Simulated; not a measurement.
# LiH (singlet): PBE, r2SCAN, PBE0, B3LYP, r2SCAN0, BHLYP over a series of basis sets

Aim: see how these functionals change with the basis for LiH (singlet), beside the wave-function levels in the same sets.

The runs use an electronic-structure code, Gaussian basis; all electrons in the functionals.

Plan: PBE, r2SCAN, PBE0, B3LYP, r2SCAN0, BHLYP, at 6-31G; cc-pVDZ; 6-31G*; cc-pVTZ; STO-3G; cc-pVQZ.

22 further runs of the same task are left out: 10 for a known fault of the program, 1 for a mislabelled method, 1 that didn't finish, 10 set aside as unsound or not needed.

## 1. The system

The geometry is an MP2(full)/6-31G* stationary point (not a proven minimum).

2 atoms, charge 0, spin multiplicity 1.

Atoms are counted from 1 here; the program's logs count them from 0.

Bond lengths: Li1–H2 1.640 Å.

Coordinates:

```xyz
2

Li    0.0000    0.0000    0.0000
H     0.0000    0.0000    1.6400
```

No dispersion term is added. B3LYP takes the VWN-RPA correlation.

## 2. PBE, 6-31G

The input, in.yaml:

```yaml
crystal:
  periodic: [false, false, false]
  atoms:
    - {symbol: Li, position_ang: [0.000000, 0.000000, 0.000000]}
    - {symbol: H, position_ang: [0.000000, 0.000000, 1.640000]}
basis:
  gaussian: {orbitals: 6-31G}
hamiltonian: {xc: {name: PBE}}
output: {orbitals: {seedname: orbitals}}
```

Started as:

```sh
> dft run in.yaml --threads 1 --pin off --events-out ev --progress --plain --max-ram 2393MiB
```

The program printed:

```text
Functional definition: PBE
  name "PBE"
  cite "Perdew, Burke & Ernzerhof, Phys. Rev. Lett. 77, 3865 (1996) doi:10.1103/PhysRevLett.77.3865"
  parent pbe
  parameter kappa = 0.804
  parameter beta = 0.06672455060314922
  exchange = pbe_x(kappa = kappa, mu = beta*pi^2/3)
  correlation = pbe_c(beta = beta)
158 factors; integrals over basis functions are off by at most 9.4e-5 eV
mean field evaluation 1: about -217.5525 eV, gradient 1.4e1 eV
mean field evaluation 2: about -215.4204 eV, gradient 1.8e1 eV
mean field evaluation 4: about -218.7722 eV, gradient 1.5e-1 eV
mean field evaluation 8: about -218.7668 eV, gradient 7.7e-3 eV
mean field -218.76676219 eV, -8.0395302250 hartree, gradient 2.8e-5 eV, S^2 0.000000; 0 other end points of the search recorded, 0 dependent functions left out
reference -218.76680097 eV, -8.0395316503 hartree; 2, 2 occupied and 9, 9 virtual orbitals, 158 factors
Total energy: -218.76680097 eV, -8.0395316503 hartree
```

Run time: 0.18 s. Hardware: 1 thread of Arm Neoverse V1, shared host.

## 3. PBE, cc-pVDZ

in.yaml: that of step 2 with these lines changed.

```diff
@@ -6,3 +6,3 @@
 basis:
-  gaussian: {orbitals: 6-31G}
+  gaussian: {orbitals: cc-pVDZ}
 hamiltonian: {xc: {name: PBE}}
```

Launched as before.

The program printed, cut to the lines that bear on the results:

```text
Functional definition: PBE
  name "PBE"
  cite "Perdew, Burke & Ernzerhof, Phys. Rev. Lett. 77, 3865 (1996) doi:10.1103/PhysRevLett.77.3865"
  parent pbe
[...]
183 factors; their error is unknown
[...]
mean field -218.83562521 eV, -8.0420608942 hartree, gradient 6.3e-5 eV, S^2 0.000000; 0 other end points of the search recorded, 0 dependent functions left out
reference -218.83567062 eV, -8.0420625631 hartree; 2, 2 occupied and 17, 17 virtual orbitals, 183 factors
Total energy: -218.83567062 eV, -8.0420625631 hartree
```

Wall time 0.18 s (1 thread of Arm Neoverse V1, shared host).

## 4. PBE, 6-31G*

in.yaml: that of step 3 with these lines changed.

```diff
@@ -6,3 +6,3 @@
 basis:
-  gaussian: {orbitals: cc-pVDZ}
+  gaussian: {orbitals: "6-31G*"}
 hamiltonian: {xc: {name: PBE}}
```

Launched as before.

The program printed, cut to the lines that bear on the results:

```text
Functional definition: PBE
  name "PBE"
  cite "Perdew, Burke & Ernzerhof, Phys. Rev. Lett. 77, 3865 (1996) doi:10.1103/PhysRevLett.77.3865"
  parent pbe
[...]
167 factors; their error is unknown
[...]
mean field -218.79397066 eV, -8.0405301178 hartree, gradient 4.0e-5 eV, S^2 0.000000; 0 other end points of the search recorded, 0 dependent functions left out
reference -218.79400902 eV, -8.0405315277 hartree; 2, 2 occupied and 15, 15 virtual orbitals, 167 factors
Total energy: -218.79400902 eV, -8.0405315277 hartree
```

Run time: 0.18 s. Hardware: 1 thread of Arm Neoverse V1, shared host.

## 5. PBE, cc-pVTZ

in.yaml: that of step 4 with these lines changed.

```diff
@@ -6,3 +6,3 @@
 basis:
-  gaussian: {orbitals: "6-31G*"}
+  gaussian: {orbitals: cc-pVTZ}
 hamiltonian: {xc: {name: PBE}}
```

Same command.

The program printed, cut to the lines that bear on the results:

```text
Functional definition: PBE
  name "PBE"
  cite "Perdew, Burke & Ernzerhof, Phys. Rev. Lett. 77, 3865 (1996) doi:10.1103/PhysRevLett.77.3865"
  parent pbe
[...]
188 factors; their error is unknown
[...]
mean field -218.92672854 eV, -8.0454088800 hartree, gradient 6.6e-6 eV, S^2 0.000000; 0 other end points of the search recorded, 0 dependent functions left out
reference -218.92677437 eV, -8.0454105641 hartree; 2, 2 occupied and 42, 42 virtual orbitals, 188 factors
Total energy: -218.92677437 eV, -8.0454105641 hartree
```

It took 0.27 s on 1 thread of Arm Neoverse V1, shared host.

## 6. PBE, STO-3G

in.yaml: that of step 5 with these lines changed.

```diff
@@ -6,3 +6,3 @@
 basis:
-  gaussian: {orbitals: cc-pVTZ}
+  gaussian: {orbitals: STO-3G}
 hamiltonian: {xc: {name: PBE}}
```

Same command.

The program printed, cut to the lines that bear on the results:

```text
Functional definition: PBE
  name "PBE"
  cite "Perdew, Burke & Ernzerhof, Phys. Rev. Lett. 77, 3865 (1996) doi:10.1103/PhysRevLett.77.3865"
  parent pbe
[...]
69 factors; integrals over basis functions are off by at most 1.8e-3 eV
[...]
mean field -215.50497329 eV, -7.9196616940 hartree, gradient 6.7e-7 eV, S^2 0.000000; 0 other end points of the search recorded, 0 dependent functions left out
reference -215.50500983 eV, -7.9196630365 hartree; 2, 2 occupied and 4, 4 virtual orbitals, 69 factors
Total energy: -215.50500983 eV, -7.9196630365 hartree
```

Wall time 0.15 s (1 thread of Arm Neoverse V1, shared host).

## 7. PBE, cc-pVQZ

in.yaml: that of step 6 with these lines changed.

```diff
@@ -6,3 +6,3 @@
 basis:
-  gaussian: {orbitals: STO-3G}
+  gaussian: {orbitals: cc-pVQZ}
 hamiltonian: {xc: {name: PBE}}
```

Launched as before.

The program printed, cut to the lines that bear on the results:

```text
Functional definition: PBE
  name "PBE"
  cite "Perdew, Burke & Ernzerhof, Phys. Rev. Lett. 77, 3865 (1996) doi:10.1103/PhysRevLett.77.3865"
  parent pbe
[...]
221 factors; their error is unknown
[...]
mean field -218.95055209 eV, -8.0462843794 hartree, gradient 5.9e-6 eV, S^2 0.000000; 0 other end points of the search recorded, 0 dependent functions left out
reference -218.95060132 eV, -8.0462861884 hartree; 2, 2 occupied and 83, 83 virtual orbitals, 221 factors
Total energy: -218.95060132 eV, -8.0462861884 hartree
```

Run time: 0.48 s. Hardware: 1 thread of Arm Neoverse V1, shared host.

## 8. r2SCAN, 6-31G

in.yaml: that of step 7 with these lines changed.

```diff
@@ -6,4 +6,3 @@
 basis:
-  gaussian: {orbitals: cc-pVQZ}
-hamiltonian: {xc: {name: PBE}}
-output: {orbitals: {seedname: orbitals}}
+  gaussian: {orbitals: 6-31G}
+hamiltonian: {xc: {name: r2SCAN}}
```

The command is unchanged.

The program printed, cut to the lines that bear on the results:

```text
Functional definition: r2SCAN
  name "r2SCAN"
  cite "Furness, Kaplan, Ning, Perdew & Sun, J. Phys. Chem. Lett. 11, 8208 (2020) doi:10.1021/acs.jpclett.0c02405"
  cite "Furness, Kaplan, Ning, Perdew & Sun, J. Phys. Chem. Lett. 11, 9248 (2020) doi:10.1021/acs.jpclett.0c03077"
  parent r2scan
[...]
158 factors; integrals over basis functions are off by at most 9.4e-5 eV
[...]
mean field -219.34633092 eV, -8.0608289831 hartree, gradient 6.7e-5 eV, S^2 0.000000; 0 other end points of the search recorded, 0 dependent functions left out
reference -219.34634619 eV, -8.0608295441 hartree; 2, 2 occupied and 9, 9 virtual orbitals, 158 factors
Total energy: -219.34634619 eV, -8.0608295441 hartree
```

Run time: 0.48 s. Hardware: 1 thread of Arm Neoverse V1, shared host.

## 9. r2SCAN, cc-pVDZ

in.yaml: that of step 8 with these lines changed.

```diff
@@ -6,3 +6,3 @@
 basis:
-  gaussian: {orbitals: 6-31G}
+  gaussian: {orbitals: cc-pVDZ}
 hamiltonian: {xc: {name: r2SCAN}}
```

The command is unchanged.

The program printed, cut to the lines that bear on the results:

```text
Functional definition: r2SCAN
  name "r2SCAN"
  cite "Furness, Kaplan, Ning, Perdew & Sun, J. Phys. Chem. Lett. 11, 8208 (2020) doi:10.1021/acs.jpclett.0c02405"
  cite "Furness, Kaplan, Ning, Perdew & Sun, J. Phys. Chem. Lett. 11, 9248 (2020) doi:10.1021/acs.jpclett.0c03077"
  parent r2scan
[...]
183 factors; their error is unknown
[...]
mean field -219.43720601 eV, -8.0641685811 hartree, gradient 3.6e-5 eV, S^2 0.000000; 0 other end points of the search recorded, 0 dependent functions left out
reference -219.43722766 eV, -8.0641693767 hartree; 2, 2 occupied and 17, 17 virtual orbitals, 183 factors
Total energy: -219.43722766 eV, -8.0641693767 hartree
```

It took 0.54 s on 1 thread of Arm Neoverse V1, shared host.

## 10. r2SCAN, 6-31G*

in.yaml: that of step 9 with these lines changed.

```diff
@@ -6,3 +6,3 @@
 basis:
-  gaussian: {orbitals: cc-pVDZ}
+  gaussian: {orbitals: "6-31G*"}
 hamiltonian: {xc: {name: r2SCAN}}
```

The command is unchanged.

The program printed, cut to the lines that bear on the results:

```text
Functional definition: r2SCAN
  name "r2SCAN"
  cite "Furness, Kaplan, Ning, Perdew & Sun, J. Phys. Chem. Lett. 11, 8208 (2020) doi:10.1021/acs.jpclett.0c02405"
  cite "Furness, Kaplan, Ning, Perdew & Sun, J. Phys. Chem. Lett. 11, 9248 (2020) doi:10.1021/acs.jpclett.0c03077"
  parent r2scan
[...]
167 factors; their error is unknown
[...]
mean field -219.37568436 eV, -8.0619077019 hartree, gradient 1.9e-5 eV, S^2 0.000000; 0 other end points of the search recorded, 0 dependent functions left out
reference -219.37569933 eV, -8.0619082521 hartree; 2, 2 occupied and 15, 15 virtual orbitals, 167 factors
Total energy: -219.37569933 eV, -8.0619082521 hartree
```

It took 0.51 s on 1 thread of Arm Neoverse V1, shared host.

## 11. r2SCAN, cc-pVTZ

in.yaml: that of step 10 with these lines changed.

```diff
@@ -6,3 +6,4 @@
 basis:
-  gaussian: {orbitals: "6-31G*"}
+  gaussian: {orbitals: cc-pVTZ}
 hamiltonian: {xc: {name: r2SCAN}}
+output: {forces: true}
```

Same command.

The program printed, cut to the lines that bear on the results:

```text
Functional definition: r2SCAN
  name "r2SCAN"
  cite "Furness, Kaplan, Ning, Perdew & Sun, J. Phys. Chem. Lett. 11, 8208 (2020) doi:10.1021/acs.jpclett.0c02405"
  cite "Furness, Kaplan, Ning, Perdew & Sun, J. Phys. Chem. Lett. 11, 9248 (2020) doi:10.1021/acs.jpclett.0c03077"
  parent r2scan
[...]
188 factors; their error is unknown
[...]
mean field -219.51665357 eV, -8.0670882251 hartree, gradient 1.6e-5 eV, S^2 0.000000; 0 other end points of the search recorded, 0 dependent functions left out
[...]
reference -219.51667202 eV, -8.0670889030 hartree; 2, 2 occupied and 42, 42 virtual orbitals, 188 factors
Total energy: -219.51667202 eV, -8.0670889030 hartree
Atom 0 at     0.000000     0.000000     0.000000 Å, force     0.000000    -0.000000     0.211426 eV/Å
Atom 1 at     0.000000     0.000000     1.640000 Å, force    -0.000000     0.000000    -0.211426 eV/Å
Dipole moment:     0.000000    -0.000000    -1.231606 e Å
```

Wall time 0.82 s (1 thread of Arm Neoverse V1, shared host).

## 12. r2SCAN, STO-3G

in.yaml: that of step 11 with these lines changed.

```diff
@@ -6,4 +6,3 @@
 basis:
-  gaussian: {orbitals: cc-pVTZ}
+  gaussian: {orbitals: STO-3G}
 hamiltonian: {xc: {name: r2SCAN}}
-output: {forces: true}
```

The command is unchanged.

The program printed, cut to the lines that bear on the results:

```text
Functional definition: r2SCAN
  name "r2SCAN"
  cite "Furness, Kaplan, Ning, Perdew & Sun, J. Phys. Chem. Lett. 11, 8208 (2020) doi:10.1021/acs.jpclett.0c02405"
  cite "Furness, Kaplan, Ning, Perdew & Sun, J. Phys. Chem. Lett. 11, 9248 (2020) doi:10.1021/acs.jpclett.0c03077"
  parent r2scan
[...]
69 factors; integrals over basis functions are off by at most 1.8e-3 eV
[...]
mean field -216.09279092 eV, -7.9412635934 hartree, gradient 1.6e-5 eV, S^2 0.000000; 0 other end points of the search recorded, 0 dependent functions left out
reference -216.09280427 eV, -7.9412640839 hartree; 2, 2 occupied and 4, 4 virtual orbitals, 69 factors
Total energy: -216.09280427 eV, -7.9412640839 hartree
```

It took 0.45 s on 1 thread of Arm Neoverse V1, shared host.

## 13. r2SCAN, cc-pVQZ

in.yaml: that of step 12 with these lines changed.

```diff
@@ -6,3 +6,3 @@
 basis:
-  gaussian: {orbitals: STO-3G}
+  gaussian: {orbitals: cc-pVQZ}
 hamiltonian: {xc: {name: r2SCAN}}
```

Launched as before.

The program printed, cut to the lines that bear on the results:

```text
Functional definition: r2SCAN
  name "r2SCAN"
  cite "Furness, Kaplan, Ning, Perdew & Sun, J. Phys. Chem. Lett. 11, 8208 (2020) doi:10.1021/acs.jpclett.0c02405"
  cite "Furness, Kaplan, Ning, Perdew & Sun, J. Phys. Chem. Lett. 11, 9248 (2020) doi:10.1021/acs.jpclett.0c03077"
  parent r2scan
[...]
221 factors; their error is unknown
[...]
mean field -219.53373668 eV, -8.0677160176 hartree, gradient 2.7e-5 eV, S^2 0.000000; 0 other end points of the search recorded, 0 dependent functions left out
reference -219.53375580 eV, -8.0677167202 hartree; 2, 2 occupied and 83, 83 virtual orbitals, 221 factors
Total energy: -219.53375580 eV, -8.0677167202 hartree
```

Run time: 1.1 s. Hardware: 1 thread of Arm Neoverse V1, shared host.

## 14. PBE0, 6-31G

in.yaml: that of step 13 with these lines changed.

```diff
@@ -6,3 +6,4 @@
 basis:
-  gaussian: {orbitals: cc-pVQZ}
-hamiltonian: {xc: {name: r2SCAN}}
+  gaussian: {orbitals: 6-31G}
+hamiltonian: {xc: {name: PBE0}}
+output: {orbitals: {seedname: orbitals}}
```

The command is unchanged.

The program printed, cut to the lines that bear on the results:

```text
Functional definition: PBE0
  name "PBE0"
  cite "Adamo & Barone, J. Chem. Phys. 110, 6158 (1999) doi:10.1063/1.478522"
  cite "Perdew, Burke & Ernzerhof, Phys. Rev. Lett. 77, 3865 (1996) doi:10.1103/PhysRevLett.77.3865"
  parent pbe
[...]
158 factors; integrals over basis functions are off by at most 9.4e-5 eV
[...]
mean field -218.91618746 eV, -8.0450215026 hartree, gradient 1.1e-5 eV, S^2 0.000000; 0 other end points of the search recorded, 0 dependent functions left out
reference -218.91621845 eV, -8.0450226413 hartree; 2, 2 occupied and 9, 9 virtual orbitals, 158 factors
Total energy: -218.91621845 eV, -8.0450226413 hartree
```

It took 0.18 s on 1 thread of Arm Neoverse V1, shared host.

## 15. PBE0, cc-pVDZ

in.yaml: that of step 14 with these lines changed.

```diff
@@ -6,3 +6,3 @@
 basis:
-  gaussian: {orbitals: 6-31G}
+  gaussian: {orbitals: cc-pVDZ}
 hamiltonian: {xc: {name: PBE0}}
```

The command is unchanged.

The program printed, cut to the lines that bear on the results:

```text
Functional definition: PBE0
  name "PBE0"
  cite "Adamo & Barone, J. Chem. Phys. 110, 6158 (1999) doi:10.1063/1.478522"
  cite "Perdew, Burke & Ernzerhof, Phys. Rev. Lett. 77, 3865 (1996) doi:10.1103/PhysRevLett.77.3865"
  parent pbe
[...]
183 factors; their error is unknown
[...]
mean field -219.00028862 eV, -8.0481121630 hartree, gradient 2.9e-6 eV, S^2 0.000000; 0 other end points of the search recorded, 0 dependent functions left out
reference -219.00032842 eV, -8.0481136257 hartree; 2, 2 occupied and 17, 17 virtual orbitals, 183 factors
Total energy: -219.00032842 eV, -8.0481136257 hartree
```

It took 0.18 s on 1 thread of Arm Neoverse V1, shared host.

## 16. PBE0, 6-31G*

in.yaml: that of step 15 with these lines changed.

```diff
@@ -6,3 +6,3 @@
 basis:
-  gaussian: {orbitals: cc-pVDZ}
+  gaussian: {orbitals: "6-31G*"}
 hamiltonian: {xc: {name: PBE0}}
```

The command is unchanged.

The program printed, cut to the lines that bear on the results:

```text
Functional definition: PBE0
  name "PBE0"
  cite "Adamo & Barone, J. Chem. Phys. 110, 6158 (1999) doi:10.1063/1.478522"
  cite "Perdew, Burke & Ernzerhof, Phys. Rev. Lett. 77, 3865 (1996) doi:10.1103/PhysRevLett.77.3865"
  parent pbe
[...]
167 factors; their error is unknown
[...]
mean field -218.94524678 eV, -8.0460894128 hartree, gradient 8.3e-5 eV, S^2 0.000000; 0 other end points of the search recorded, 0 dependent functions left out
reference -218.94527786 eV, -8.0460905550 hartree; 2, 2 occupied and 15, 15 virtual orbitals, 167 factors
Total energy: -218.94527786 eV, -8.0460905550 hartree
```

Run time: 0.18 s. Hardware: 1 thread of Arm Neoverse V1, shared host.

## 17. PBE0, cc-pVTZ

in.yaml: that of step 16 with these lines changed.

```diff
@@ -6,4 +6,4 @@
 basis:
-  gaussian: {orbitals: "6-31G*"}
+  gaussian: {orbitals: cc-pVTZ}
 hamiltonian: {xc: {name: PBE0}}
-output: {orbitals: {seedname: orbitals}}
+output: {forces: true, orbitals: {seedname: orbitals}}
```

The command is unchanged.

The program printed, cut to the lines that bear on the results:

```text
Functional definition: PBE0
  name "PBE0"
  cite "Adamo & Barone, J. Chem. Phys. 110, 6158 (1999) doi:10.1063/1.478522"
  cite "Perdew, Burke & Ernzerhof, Phys. Rev. Lett. 77, 3865 (1996) doi:10.1103/PhysRevLett.77.3865"
  parent pbe
[...]
188 factors; their error is unknown
[...]
mean field -219.08570719 eV, -8.0512512375 hartree, gradient 7.0e-6 eV, S^2 0.000000; 0 other end points of the search recorded, 0 dependent functions left out
[...]
reference -219.08574233 eV, -8.0512525292 hartree; 2, 2 occupied and 42, 42 virtual orbitals, 188 factors
Total energy: -219.08574233 eV, -8.0512525292 hartree
Atom 0 at     0.000000     0.000000     0.000000 Å, force     0.000000    -0.000000     0.246699 eV/Å
Atom 1 at     0.000000     0.000000     1.640000 Å, force    -0.000000     0.000000    -0.246699 eV/Å
Dipole moment:     0.000000    -0.000000    -1.211316 e Å
```

Wall time 0.33 s (1 thread of Arm Neoverse V1, shared host).

Orbitals, density, ELF and potential are computed afterwards from the orbital file.

Frontier orbitals at PBE0/cc-pVTZ, with the share of their density that lies nearest to each atom:

```csv
orbital,energy (eV),lies on
HOMO-1,-55.00,Li1 100 %
HOMO,-5.40,H2 84 %; Li1 16 %
LUMO,-1.12,Li1 94 %; H2 6 %
```

ELF in a plane through or near 2 of the atoms.

Values, 10 rows by 14 columns:
```
0.00 0.00 0.00 0.00 0.00 0.01 0.02 0.06 0.05 0.02 0.00 0.00 0.00 0.00
0.00 0.00 0.00 0.00 0.05 0.27 0.62 0.82 0.82 0.63 0.31 0.04 0.00 0.00
0.00 0.00 0.00 0.01 0.10 0.46 0.92 0.99 1.00 0.98 0.89 0.43 0.02 0.00
0.00 0.00 0.00 0.00 0.00 0.01 0.20 1.00 1.00 1.00 1.00 0.96 0.19 0.00
0.00 0.00 0.00 0.00 0.96 0.99 0.28 0.94 1.00 1.00 1.00 1.00 0.50 0.01
0.00 0.00 0.00 0.00 1.00 1.00 0.76 0.89 1.00 1.00 1.00 1.00 0.56 0.02
0.00 0.00 0.00 0.00 0.16 0.37 0.04 0.98 1.00 1.00 1.00 0.99 0.36 0.01
0.00 0.00 0.00 0.00 0.02 0.13 0.71 1.00 1.00 1.00 0.99 0.81 0.06 0.00
0.00 0.00 0.00 0.00 0.11 0.50 0.90 0.98 0.98 0.94 0.74 0.25 0.01 0.00
0.00 0.00 0.00 0.00 0.01 0.05 0.18 0.34 0.34 0.17 0.05 0.01 0.00 0.00
```
Atoms in the plane (x, y in Å): Li1 (-0.8, 0.0), H2 (0.8, 0.0).

On the surface of density 0.002 e/bohr³ the electrostatic potential runs from -2.39 to 9.22 V.

## 18. PBE0, STO-3G

in.yaml: that of step 17 with these lines changed.

```diff
@@ -6,4 +6,4 @@
 basis:
-  gaussian: {orbitals: cc-pVTZ}
+  gaussian: {orbitals: STO-3G}
 hamiltonian: {xc: {name: PBE0}}
-output: {forces: true, orbitals: {seedname: orbitals}}
+output: {orbitals: {seedname: orbitals}}
```

The command is unchanged.

The program printed, cut to the lines that bear on the results:

```text
Functional definition: PBE0
  name "PBE0"
  cite "Adamo & Barone, J. Chem. Phys. 110, 6158 (1999) doi:10.1063/1.478522"
  cite "Perdew, Burke & Ernzerhof, Phys. Rev. Lett. 77, 3865 (1996) doi:10.1103/PhysRevLett.77.3865"
  parent pbe
[...]
69 factors; integrals over basis functions are off by at most 1.8e-3 eV
[...]
mean field -215.68603266 eV, -7.9263155030 hartree, gradient 1.2e-6 eV, S^2 0.000000; 0 other end points of the search recorded, 0 dependent functions left out
reference -215.68606090 eV, -7.9263165410 hartree; 2, 2 occupied and 4, 4 virtual orbitals, 69 factors
Total energy: -215.68606090 eV, -7.9263165410 hartree
```

Wall time 0.15 s (1 thread of Arm Neoverse V1, shared host).

## 19. PBE0, cc-pVQZ

in.yaml: that of step 18 with these lines changed.

```diff
@@ -6,3 +6,3 @@
 basis:
-  gaussian: {orbitals: STO-3G}
+  gaussian: {orbitals: cc-pVQZ}
 hamiltonian: {xc: {name: PBE0}}
```

Launched as before.

The program printed, cut to the lines that bear on the results:

```text
Functional definition: PBE0
  name "PBE0"
  cite "Adamo & Barone, J. Chem. Phys. 110, 6158 (1999) doi:10.1063/1.478522"
  cite "Perdew, Burke & Ernzerhof, Phys. Rev. Lett. 77, 3865 (1996) doi:10.1103/PhysRevLett.77.3865"
  parent pbe
[...]
221 factors; their error is unknown
[...]
mean field -219.10471001 eV, -8.0519495784 hartree, gradient 3.5e-5 eV, S^2 0.000000; 0 other end points of the search recorded, 0 dependent functions left out
reference -219.10474746 eV, -8.0519509546 hartree; 2, 2 occupied and 83, 83 virtual orbitals, 221 factors
Total energy: -219.10474746 eV, -8.0519509546 hartree
```

Run time: 0.48 s. Hardware: 1 thread of Arm Neoverse V1, shared host.

## 20. B3LYP, 6-31G

in.yaml: that of step 19 with these lines changed.

```diff
@@ -6,4 +6,3 @@
 basis:
-  gaussian: {orbitals: cc-pVQZ}
-hamiltonian: {xc: {name: PBE0}}
-output: {orbitals: {seedname: orbitals}}
+  gaussian: {orbitals: 6-31G}
+hamiltonian: {xc: {name: B3LYP}}
```

The command is unchanged.

The program printed, cut to the lines that bear on the results:

```text
Functional definition: B3LYP
  name "B3LYP"
  cite "Stephens, Devlin, Chabalowski & Frisch, J. Phys. Chem. 98, 11623 (1994) doi:10.1021/j100096a001"
  cite "Becke, Phys. Rev. A 38, 3098 (1988) doi:10.1103/PhysRevA.38.3098"
  cite "Lee, Yang & Parr, Phys. Rev. B 37, 785 (1988) doi:10.1103/PhysRevB.37.785"
  cite "Vosko, Wilk & Nusair, Can. J. Phys. 58, 1200 (1980) doi:10.1139/p80-159"
[...]
158 factors; integrals over basis functions are off by at most 9.4e-5 eV
[...]
mean field -219.89163501 eV, -8.0808685387 hartree, gradient 5.0e-5 eV, S^2 0.000000; 0 other end points of the search recorded, 0 dependent functions left out
reference -219.89183362 eV, -8.0808758375 hartree; 2, 2 occupied and 9, 9 virtual orbitals, 158 factors
Total energy: -219.89183362 eV, -8.0808758375 hartree
```

Wall time 0.21 s (1 thread of Arm Neoverse V1, shared host).

[end of part 1 of 2]
